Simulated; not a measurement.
**BNHS (quartet): PBE, r2SCAN, PBE0, B3LYP, r2SCANh, r2SCAN0 over vertical spin and charge gaps and displaced geometries, cc-pVDZ**

How well do these functionals follow the top wave-function level for BNHS (quartet) over vertical spin and charge gaps and displaced geometries?

Method: cc-pVDZ, all electrons in the functionals; program: unnamed code, Gaussian basis.

To be run: PBE, r2SCAN, PBE0, B3LYP, r2SCANh, r2SCAN0, at charge 0, quartet; charge 0, doublet; charge 0, sextet; charge 1, triplet; charge 1, quintet; displaced geometry v1; displaced geometry v2 (not every functional at every point).

32 further runs of the same task are left out: 6 for a known fault of the program, 14 that didn't finish, 12 set aside as unsound or not needed. Runs told in other sessions of the task aren't counted.

### Step 1. What is computed

The geometry is a PBE0/def2-TZVP stationary point (not a proven minimum).

4 atoms, charge 0, spin multiplicity 4.

Atoms are counted from 1 here; the program's logs count them from 0.

Bond lengths: B1–N2 1.414 Å, B1–H4 1.195 Å, N2–S3 1.539 Å. Angles: N2–B1–H4 123.0°, B1–N2–S3 128.1°.

No dispersion term is added. B3LYP takes the VWN-RPA correlation.

The geometry shown and the zero of energy belong to the point charge 0, quartet. The yardstick, UCCSDT(Q), and other wave-function levels (R restricted, U unrestricted, valence and pair active spaces) come from earlier runs.

### Step 2. PBE, charge 0, quartet

in.yaml

```yaml
crystal:
  periodic: [false, false, false]
  atoms:
    - {symbol: B, position_ang: [0.000000, -0.350038, 1.730287]}
    - {symbol: N, position_ang: [0.000000, 0.423569, 0.546386]}
    - {symbol: S, position_ang: [0.000000, -0.071192, -0.910810]}
    - {symbol: H, position_ang: [0.000000, 0.133189, 2.823497]}
basis:
  gaussian: {orbitals: cc-pVDZ}
magnetization: {spin_polarized: true, initial_magnetization: 3}
hamiltonian: {xc: {name: PBE}}
output: {orbitals: {seedname: orbitals}}
```

Started as:

```sh
dft run in.yaml --threads 1 --pin off --events-out ev --progress --plain --max-ram 2393MiB
```

The program printed, cut to the lines that bear on the results:

```text
Functional definition: PBE
  name "PBE"
  cite "Perdew, Burke & Ernzerhof, Phys. Rev. Lett. 77, 3865 (1996) doi:10.1103/PhysRevLett.77.3865"
  parent pbe
[...]
661 factors; their error is unknown
[...]
mean field -13006.87277929 eV, -477.9937582641 hartree, gradient 2.0e-5 eV, S^2 3.753516; 0 other end points of the search recorded, 0 dependent functions left out
reference -13006.87280863 eV, -477.9937593420 hartree; 16, 13 occupied and 35, 38 virtual orbitals, 661 factors
Total energy: -13006.87280863 eV, -477.9937593420 hartree
```

It took 0.93 s on 1 thread of AMD EPYC 7B13, shared host.

From the report: ⟨S²⟩ of the determinant 3.754 (pure quartet: 3.75).

### Step 3. PBE, charge 0, doublet

in.yaml: that of step 2 with these lines changed.

```diff
@@ -9,3 +9,3 @@
   gaussian: {orbitals: cc-pVDZ}
-magnetization: {spin_polarized: true, initial_magnetization: 3}
+magnetization: {spin_polarized: true, initial_magnetization: 1}
 hamiltonian: {xc: {name: PBE}}
```

The command is unchanged.

The program printed, cut to the lines that bear on the results:

```text
Functional definition: PBE
  name "PBE"
  cite "Perdew, Burke & Ernzerhof, Phys. Rev. Lett. 77, 3865 (1996) doi:10.1103/PhysRevLett.77.3865"
  parent pbe
[...]
661 factors; their error is unknown
[...]
mean field -13007.72704359 eV, -478.0251518979 hartree, gradient 2.9e-6 eV, S^2 0.912636; 10 other end points of the search recorded, 0 dependent functions left out
reference -13007.72707155 eV, -478.0251529252 hartree; 15, 14 occupied and 36, 37 virtual orbitals, 661 factors
Total energy: -13007.72707155 eV, -478.0251529252 hartree
```

Run time: 6.5 s. Hardware: 1 thread of AMD EPYC 7B13, shared host.

From the report: ⟨S²⟩ of the determinant 0.913 (pure doublet: 0.75).

From charge 0, quartet: -82.4 kJ/mol.

### Step 4. PBE, charge 0, sextet

in.yaml: that of step 3 with these lines changed.

```diff
@@ -9,3 +9,3 @@
   gaussian: {orbitals: cc-pVDZ}
-magnetization: {spin_polarized: true, initial_magnetization: 1}
+magnetization: {spin_polarized: true, initial_magnetization: 5}
 hamiltonian: {xc: {name: PBE}}
```

The command is unchanged.

The program printed, cut to the lines that bear on the results:

```text
Functional definition: PBE
  name "PBE"
  cite "Perdew, Burke & Ernzerhof, Phys. Rev. Lett. 77, 3865 (1996) doi:10.1103/PhysRevLett.77.3865"
  parent pbe
[...]
661 factors; their error is unknown
[...]
mean field -12999.97992365 eV, -477.7404504912 hartree, gradient 4.8e-6 eV, S^2 8.754386; 10 other end points of the search recorded, 0 dependent functions left out
reference -12999.97995466 eV, -477.7404516310 hartree; 17, 12 occupied and 34, 39 virtual orbitals, 661 factors
Total energy: -12999.97995466 eV, -477.7404516310 hartree
```

It took 6 s on 1 thread of AMD EPYC 7B13, shared host.

From the report: ⟨S²⟩ of the determinant 8.754 (pure sextet: 8.75).

From charge 0, quartet: +665.1 kJ/mol.

### Step 5. PBE, charge 1, triplet

in.yaml: that of step 4 with these lines changed.

```diff
@@ -9,3 +9,4 @@
   gaussian: {orbitals: cc-pVDZ}
-magnetization: {spin_polarized: true, initial_magnetization: 5}
+total_charge: 1
+magnetization: {spin_polarized: true, initial_magnetization: 2}
 hamiltonian: {xc: {name: PBE}}
```

Same command.

The program printed, cut to the lines that bear on the results:

```text
Functional definition: PBE
  name "PBE"
  cite "Perdew, Burke & Ernzerhof, Phys. Rev. Lett. 77, 3865 (1996) doi:10.1103/PhysRevLett.77.3865"
  parent pbe
[...]
661 factors; their error is unknown
[...]
mean field -12999.37231132 eV, -477.7181211499 hartree, gradient 4.2e-5 eV, S^2 2.008061; 3 other end points of the search recorded, 0 dependent functions left out
reference -12999.37234033 eV, -477.7181222161 hartree; 15, 13 occupied and 36, 38 virtual orbitals, 661 factors
Total energy: -12999.37234033 eV, -477.7181222161 hartree
```

Run time: 1.8 s. Hardware: 1 thread of AMD EPYC 7B13, shared host.

From the report: ⟨S²⟩ of the determinant 2.008 (pure triplet: 2.00).

From charge 0, quartet: +723.7 kJ/mol.

### Step 6. PBE, charge 1, quintet

in.yaml: that of step 5 with these lines changed.

```diff
@@ -10,3 +10,3 @@
 total_charge: 1
-magnetization: {spin_polarized: true, initial_magnetization: 2}
+magnetization: {spin_polarized: true, initial_magnetization: 4}
 hamiltonian: {xc: {name: PBE}}
```

The command is unchanged.

The program printed, cut to the lines that bear on the results:

```text
Functional definition: PBE
  name "PBE"
  cite "Perdew, Burke & Ernzerhof, Phys. Rev. Lett. 77, 3865 (1996) doi:10.1103/PhysRevLett.77.3865"
  parent pbe
[...]
661 factors; their error is unknown
[...]
mean field -12994.56766076 eV, -477.5415534988 hartree, gradient 1.3e-5 eV, S^2 6.003439; 5 other end points of the search recorded, 0 dependent functions left out
reference -12994.56769077 eV, -477.5415546014 hartree; 16, 12 occupied and 35, 39 virtual orbitals, 661 factors
Total energy: -12994.56769077 eV, -477.5415546014 hartree
```

It took 2.9 s on 1 thread of AMD EPYC 7B13, shared host.

From the report: ⟨S²⟩ of the determinant 6.003 (pure quintet: 6.00).

From charge 0, quartet: +1187.3 kJ/mol.

### Step 7. PBE, displaced geometry v1

in.yaml

```yaml
crystal:
  periodic: [false, false, false]
  atoms:
    - {symbol: B, position_ang: [-0.024935, -0.369701, 1.763183]}
    - {symbol: N, position_ang: [-0.025768, 0.387764, 0.568129]}
    - {symbol: S, position_ang: [0.022196, -0.047687, -0.931680]}
    - {symbol: H, position_ang: [-0.080581, 0.093880, 2.832430]}
basis:
  gaussian: {orbitals: cc-pVDZ}
magnetization: {spin_polarized: true, initial_magnetization: 3}
hamiltonian: {xc: {name: PBE}}
output: {orbitals: {seedname: orbitals}}
```

The command is unchanged.

The program printed, cut to the lines that bear on the results:

```text
Functional definition: PBE
  name "PBE"
  cite "Perdew, Burke & Ernzerhof, Phys. Rev. Lett. 77, 3865 (1996) doi:10.1103/PhysRevLett.77.3865"
  parent pbe
[...]
661 factors; their error is unknown
[...]
mean field -13006.88006350 eV, -477.9940259537 hartree, gradient 2.8e-5 eV, S^2 3.753556; 0 other end points of the search recorded, 0 dependent functions left out
reference -13006.88009307 eV, -477.9940270404 hartree; 16, 13 occupied and 35, 38 virtual orbitals, 661 factors
Total energy: -13006.88009307 eV, -477.9940270404 hartree
```

It took 1 s on 1 thread of AMD EPYC 7B13, shared host.

From the report: ⟨S²⟩ of the determinant 3.754 (pure quartet: 3.75).

From charge 0, quartet: -0.7 kJ/mol.

### Step 8. PBE, displaced geometry v2

in.yaml

```yaml
crystal:
  periodic: [false, false, false]
  atoms:
    - {symbol: B, position_ang: [0.088864, -0.337362, 1.725215]}
    - {symbol: N, position_ang: [-0.076010, 0.444618, 0.552908]}
    - {symbol: S, position_ang: [0.000610, -0.082566, -0.912469]}
    - {symbol: H, position_ang: [0.083719, 0.066545, 2.840052]}
basis:
  gaussian: {orbitals: cc-pVDZ}
magnetization: {spin_polarized: true, initial_magnetization: 3}
hamiltonian: {xc: {name: PBE}}
output: {orbitals: {seedname: orbitals}}
```

Same command.

The program printed, cut to the lines that bear on the results:

```text
Functional definition: PBE
  name "PBE"
  cite "Perdew, Burke & Ernzerhof, Phys. Rev. Lett. 77, 3865 (1996) doi:10.1103/PhysRevLett.77.3865"
  parent pbe
[...]
661 factors; their error is unknown
[...]
mean field -13006.89603870 eV, -477.9946130315 hartree, gradient 2.9e-5 eV, S^2 3.753528; 0 other end points of the search recorded, 0 dependent functions left out
reference -13006.89606807 eV, -477.9946141106 hartree; 16, 13 occupied and 35, 38 virtual orbitals, 661 factors
Total energy: -13006.89606807 eV, -477.9946141106 hartree
```

Wall time 1 s (1 thread of AMD EPYC 7B13, shared host).

From the report: ⟨S²⟩ of the determinant 3.754 (pure quartet: 3.75).

From charge 0, quartet: -2.2 kJ/mol.

### Step 9. r2SCAN, charge 0, quartet

in.yaml

```yaml
crystal:
  periodic: [false, false, false]
  atoms:
    - {symbol: B, position_ang: [0.000000, -0.350038, 1.730287]}
    - {symbol: N, position_ang: [0.000000, 0.423569, 0.546386]}
    - {symbol: S, position_ang: [0.000000, -0.071192, -0.910810]}
    - {symbol: H, position_ang: [0.000000, 0.133189, 2.823497]}
basis:
  gaussian: {orbitals: cc-pVDZ}
magnetization: {spin_polarized: true, initial_magnetization: 3}
hamiltonian: {xc: {name: r2SCAN}}
```

Launched as before.

The program printed, cut to the lines that bear on the results:

```text
Functional definition: r2SCAN
  name "r2SCAN"
  cite "Furness, Kaplan, Ning, Perdew & Sun, J. Phys. Chem. Lett. 11, 8208 (2020) doi:10.1021/acs.jpclett.0c02405"
  cite "Furness, Kaplan, Ning, Perdew & Sun, J. Phys. Chem. Lett. 11, 9248 (2020) doi:10.1021/acs.jpclett.0c03077"
  parent r2scan
[...]
661 factors; their error is unknown
[...]
mean field -13012.45103716 eV, -478.1987554595 hartree, gradient 4.3e-5 eV, S^2 3.757610; 0 other end points of the search recorded, 0 dependent functions left out
reference -13012.45104587 eV, -478.1987557796 hartree; 16, 13 occupied and 35, 38 virtual orbitals, 661 factors
Total energy: -13012.45104587 eV, -478.1987557796 hartree
```

Wall time 2 s (1 thread of AMD EPYC 7B13, shared host).

From the report: ⟨S²⟩ of the determinant 3.758 (pure quartet: 3.75).

### Step 10. r2SCAN, charge 0, doublet

in.yaml: that of step 9 with these lines changed.

```diff
@@ -9,3 +9,4 @@
   gaussian: {orbitals: cc-pVDZ}
-magnetization: {spin_polarized: true, initial_magnetization: 3}
+magnetization: {spin_polarized: true, initial_magnetization: 1}
 hamiltonian: {xc: {name: r2SCAN}}
+output: {forces: true}
```

Same command.

The program printed:

```text
Functional definition: r2SCAN
  name "r2SCAN"
  cite "Furness, Kaplan, Ning, Perdew & Sun, J. Phys. Chem. Lett. 11, 8208 (2020) doi:10.1021/acs.jpclett.0c02405"
  cite "Furness, Kaplan, Ning, Perdew & Sun, J. Phys. Chem. Lett. 11, 9248 (2020) doi:10.1021/acs.jpclett.0c03077"
  parent r2scan
  parameter k0 = 0.174
  parameter k1 = 0.065
  parameter a1 = 4.9479
  exchange = r2scan_x(k0 = k0, k1 = k1, a1 = a1)
  correlation = r2scan_c
661 factors; their error is unknown
mean field evaluation 1: about -13008.4064 eV, gradient 3.2e1 eV
mean field evaluation 2: about -12970.4379 eV, gradient 8.2e1 eV
mean field evaluation 4: about -13005.0496 eV, gradient 3.1e1 eV
mean field evaluation 8: about -13013.0636 eV, gradient 8.2e-1 eV
mean field evaluation 16: about -13013.1366 eV, gradient 1.3e-2 eV
mean field evaluation 32: about -13012.7483 eV, gradient 3.4e-4 eV
mean field evaluation 64: about -13008.0967 eV, gradient 1.4e1 eV
mean field -13013.13656473 eV, -478.2239481332 hartree, gradient 1.9e-5 eV, S^2 1.187482; 9 other end points of the search recorded, 0 dependent functions left out
the calculation of the forces begins
reference -13013.13657315 eV, -478.2239484424 hartree; 15, 14 occupied and 36, 37 virtual orbitals, 661 factors
Total energy: -13013.13657315 eV, -478.2239484424 hartree
Atom 0 at     0.000000    -0.350038     1.730287 Å, force     0.000000     3.044042    -0.768907 eV/Å
Atom 1 at     0.000000     0.423569     0.546386 Å, force     0.000000    -2.685187     4.260579 eV/Å
Atom 2 at     0.000000    -0.071192    -0.910810 Å, force    -0.000000     0.096848    -3.993944 eV/Å
Atom 3 at     0.000000     0.133189     2.823497 Å, force    -0.000000    -0.455704     0.502273 eV/Å
Dipole moment:    -0.000000    -0.138397     0.124116 e Å
```

Run time: 14 s. Hardware: 1 thread of AMD EPYC 7B13, shared host.

From the report: ⟨S²⟩ of the determinant 1.187 (pure doublet: 0.75).

From charge 0, quartet: -66.1 kJ/mol.

### Step 11. r2SCAN, charge 0, sextet

in.yaml: that of step 10 with these lines changed.

```diff
@@ -9,3 +9,3 @@
   gaussian: {orbitals: cc-pVDZ}
-magnetization: {spin_polarized: true, initial_magnetization: 1}
+magnetization: {spin_polarized: true, initial_magnetization: 5}
 hamiltonian: {xc: {name: r2SCAN}}
```

Same command.

The program printed:

```text
Functional definition: r2SCAN
  name "r2SCAN"
  cite "Furness, Kaplan, Ning, Perdew & Sun, J. Phys. Chem. Lett. 11, 8208 (2020) doi:10.1021/acs.jpclett.0c02405"
  cite "Furness, Kaplan, Ning, Perdew & Sun, J. Phys. Chem. Lett. 11, 9248 (2020) doi:10.1021/acs.jpclett.0c03077"
  parent r2scan
  parameter k0 = 0.174
  parameter k1 = 0.065
  parameter a1 = 4.9479
  exchange = r2scan_x(k0 = k0, k1 = k1, a1 = a1)
  correlation = r2scan_c
661 factors; their error is unknown
mean field evaluation 1: about -12997.3037 eV, gradient 3.5e1 eV
mean field evaluation 2: about -12952.4135 eV, gradient 8.7e1 eV
mean field evaluation 4: about -13005.0364 eV, gradient 8.7e0 eV
mean field evaluation 8: about -13005.6723 eV, gradient 7.2e-2 eV
mean field evaluation 16: about -13005.6363 eV, gradient 4.7e-4 eV
mean field evaluation 32: about -13004.7259 eV, gradient 1.4e-3 eV
mean field -13005.63631810 eV, -477.9483191532 hartree, gradient 1.6e-5 eV, S^2 8.760999; 5 other end points of the search recorded, 0 dependent functions left out
the calculation of the forces begins
reference -13005.63632720 eV, -477.9483194876 hartree; 17, 12 occupied and 34, 39 virtual orbitals, 661 factors
Total energy: -13005.63632720 eV, -477.9483194876 hartree
Atom 0 at     0.000000    -0.350038     1.730287 Å, force     0.000000    -5.536694     1.053120 eV/Å
Atom 1 at     0.000000     0.423569     0.546386 Å, force     0.000000     4.055597    -0.699794 eV/Å
Atom 2 at     0.000000    -0.071192    -0.910810 Å, force    -0.000000    -0.774429    -2.063709 eV/Å
Atom 3 at     0.000000     0.133189     2.823497 Å, force    -0.000000     2.255526     1.710383 eV/Å
Dipole moment:    -0.000000     0.289555    -0.391434 e Å
```

Wall time 6.5 s (1 thread of AMD EPYC 7B13, shared host).

From the report: ⟨S²⟩ of the determinant 8.761 (pure sextet: 8.75).

From charge 0, quartet: +657.5 kJ/mol.

### Step 12. r2SCAN, charge 1, triplet

in.yaml: that of step 11 with these lines changed.

```diff
@@ -9,3 +9,4 @@
   gaussian: {orbitals: cc-pVDZ}
-magnetization: {spin_polarized: true, initial_magnetization: 5}
+total_charge: 1
+magnetization: {spin_polarized: true, initial_magnetization: 2}
 hamiltonian: {xc: {name: r2SCAN}}
```

Same command.

The program printed:

```text
Functional definition: r2SCAN
  name "r2SCAN"
  cite "Furness, Kaplan, Ning, Perdew & Sun, J. Phys. Chem. Lett. 11, 8208 (2020) doi:10.1021/acs.jpclett.0c02405"
  cite "Furness, Kaplan, Ning, Perdew & Sun, J. Phys. Chem. Lett. 11, 9248 (2020) doi:10.1021/acs.jpclett.0c03077"
  parent r2scan
  parameter k0 = 0.174
  parameter k1 = 0.065
  parameter a1 = 4.9479
  exchange = r2scan_x(k0 = k0, k1 = k1, a1 = a1)
  correlation = r2scan_c
661 factors; their error is unknown
mean field evaluation 1: about -12989.7928 eV, gradient 5.9e1 eV
mean field evaluation 2: about -12916.9271 eV, gradient 1.1e2 eV
mean field evaluation 4: about -13004.5364 eV, gradient 5.7e0 eV
mean field evaluation 8: about -13004.7476 eV, gradient 2.0e-1 eV
mean field evaluation 16: about -13004.7166 eV, gradient 2.2e-3 eV
mean field -13004.71658576 eV, -477.9145196132 hartree, gradient 5.4e-5 eV, S^2 2.018014; 0 other end points of the search recorded, 0 dependent functions left out
the calculation of the forces begins
reference -13004.71659447 eV, -477.9145199334 hartree; 15, 13 occupied and 36, 38 virtual orbitals, 661 factors
Total energy: -13004.71659447 eV, -477.9145199334 hartree
Atom 0 at     0.000000    -0.350038     1.730287 Å, force     0.000000     4.642025    -1.417844 eV/Å
Atom 1 at     0.000000     0.423569     0.546386 Å, force     0.000000    -3.649501     3.081424 eV/Å
Atom 2 at     0.000000    -0.071192    -0.910810 Å, force    -0.000000     0.315207    -2.341746 eV/Å
Atom 3 at     0.000000     0.133189     2.823497 Å, force    -0.000000    -1.307732     0.678167 eV/Å
Dipole moment:     0.000000    -0.366908     0.458974 e Å
```

Run time: 2.6 s. Hardware: 1 thread of AMD EPYC 7B13, shared host.

From the report: ⟨S²⟩ of the determinant 2.018 (pure triplet: 2.00).

From charge 0, quartet: +746.3 kJ/mol.

### Step 13. r2SCAN, charge 1, quintet

in.yaml: that of step 12 with these lines changed.

```diff
@@ -10,4 +10,3 @@
 total_charge: 1
-magnetization: {spin_polarized: true, initial_magnetization: 2}
+magnetization: {spin_polarized: true, initial_magnetization: 4}
 hamiltonian: {xc: {name: r2SCAN}}
-output: {forces: true}
```

Same command.

The program printed, cut to the lines that bear on the results:

```text
Functional definition: r2SCAN
  name "r2SCAN"
  cite "Furness, Kaplan, Ning, Perdew & Sun, J. Phys. Chem. Lett. 11, 8208 (2020) doi:10.1021/acs.jpclett.0c02405"
  cite "Furness, Kaplan, Ning, Perdew & Sun, J. Phys. Chem. Lett. 11, 9248 (2020) doi:10.1021/acs.jpclett.0c03077"
  parent r2scan
[...]
661 factors; their error is unknown
[...]
mean field -13000.09080087 eV, -477.7445251539 hartree, gradient 7.2e-6 eV, S^2 6.007784; 6 other end points of the search recorded, 0 dependent functions left out
reference -13000.09080987 eV, -477.7445254845 hartree; 16, 12 occupied and 35, 39 virtual orbitals, 661 factors
Total energy: -13000.09080987 eV, -477.7445254845 hartree
```

Wall time 7.5 s (1 thread of AMD EPYC 7B13, shared host).

From the report: ⟨S²⟩ of the determinant 6.008 (pure quintet: 6.00).

From charge 0, quartet: +1192.6 kJ/mol.

### Step 14. r2SCAN, displaced geometry v1

in.yaml

```yaml
crystal:
  periodic: [false, false, false]
  atoms:
    - {symbol: B, position_ang: [-0.024935, -0.369701, 1.763183]}
    - {symbol: N, position_ang: [-0.025768, 0.387764, 0.568129]}
    - {symbol: S, position_ang: [0.022196, -0.047687, -0.931680]}
    - {symbol: H, position_ang: [-0.080581, 0.093880, 2.832430]}
basis:
  gaussian: {orbitals: cc-pVDZ}
magnetization: {spin_polarized: true, initial_magnetization: 3}
hamiltonian: {xc: {name: r2SCAN}}
output: {forces: true}
```

Same command.

The program printed:

```text
Functional definition: r2SCAN
  name "r2SCAN"
  cite "Furness, Kaplan, Ning, Perdew & Sun, J. Phys. Chem. Lett. 11, 8208 (2020) doi:10.1021/acs.jpclett.0c02405"
  cite "Furness, Kaplan, Ning, Perdew & Sun, J. Phys. Chem. Lett. 11, 9248 (2020) doi:10.1021/acs.jpclett.0c03077"
  parent r2scan
  parameter k0 = 0.174
  parameter k1 = 0.065
  parameter a1 = 4.9479
  exchange = r2scan_x(k0 = k0, k1 = k1, a1 = a1)
  correlation = r2scan_c
661 factors; their error is unknown
mean field evaluation 1: about -13005.6637 eV, gradient 3.7e1 eV
mean field evaluation 2: about -12969.7471 eV, gradient 8.4e1 eV
mean field evaluation 4: about -13012.4139 eV, gradient 3.5e0 eV
mean field evaluation 8: about -13012.4482 eV, gradient 1.2e-1 eV
mean field evaluation 16: about -13012.4482 eV, gradient 3.1e-5 eV
mean field -13012.44824260 eV, -478.1986527612 hartree, gradient 3.1e-5 eV, S^2 3.757714; 0 other end points of the search recorded, 0 dependent functions left out
the calculation of the forces begins
reference -13012.44825139 eV, -478.1986530845 hartree; 16, 13 occupied and 35, 38 virtual orbitals, 661 factors
Total energy: -13012.44825139 eV, -478.1986530845 hartree
Atom 0 at    -0.024935    -0.369701     1.763183 Å, force     0.056209    -1.019879    -0.609335 eV/Å
Atom 1 at    -0.025768     0.387764     0.568129 Å, force    -0.039795     0.722115     0.039995 eV/Å
Atom 2 at     0.022196    -0.047687    -0.931680 Å, force     0.025126    -0.234868    -0.319684 eV/Å
Atom 3 at    -0.080581     0.093880     2.832430 Å, force    -0.041540     0.532632     0.889024 eV/Å
Dipole moment:     0.005082     0.040122    -0.310973 e Å
```

Run time: 2.2 s. Hardware: 1 thread of AMD EPYC 7B13, shared host.

From the report: ⟨S²⟩ of the determinant 3.758 (pure quartet: 3.75).

From charge 0, quartet: +0.3 kJ/mol.

### Step 15. r2SCAN, displaced geometry v2

in.yaml

```yaml
crystal:
  periodic: [false, false, false]
  atoms:
    - {symbol: B, position_ang: [0.088864, -0.337362, 1.725215]}
    - {symbol: N, position_ang: [-0.076010, 0.444618, 0.552908]}
    - {symbol: S, position_ang: [0.000610, -0.082566, -0.912469]}
    - {symbol: H, position_ang: [0.083719, 0.066545, 2.840052]}
basis:
  gaussian: {orbitals: cc-pVDZ}
magnetization: {spin_polarized: true, initial_magnetization: 3}
hamiltonian: {xc: {name: r2SCAN}}
```

The command is unchanged.

The program printed, cut to the lines that bear on the results:

```text
Functional definition: r2SCAN
  name "r2SCAN"
  cite "Furness, Kaplan, Ning, Perdew & Sun, J. Phys. Chem. Lett. 11, 8208 (2020) doi:10.1021/acs.jpclett.0c02405"
  cite "Furness, Kaplan, Ning, Perdew & Sun, J. Phys. Chem. Lett. 11, 9248 (2020) doi:10.1021/acs.jpclett.0c03077"
  parent r2scan
[...]
661 factors; their error is unknown
[...]
mean field -13012.46464523 eV, -478.1992555467 hartree, gradient 4.2e-5 eV, S^2 3.757684; 0 other end points of the search recorded, 0 dependent functions left out
reference -13012.46465391 eV, -478.1992558659 hartree; 16, 13 occupied and 35, 38 virtual orbitals, 661 factors
Total energy: -13012.46465391 eV, -478.1992558659 hartree
```

It took 2.1 s on 1 thread of AMD EPYC 7B13, shared host.

From the report: ⟨S²⟩ of the determinant 3.758 (pure quartet: 3.75).

From charge 0, quartet: -1.3 kJ/mol.

(Continued in part 2 of 3.)
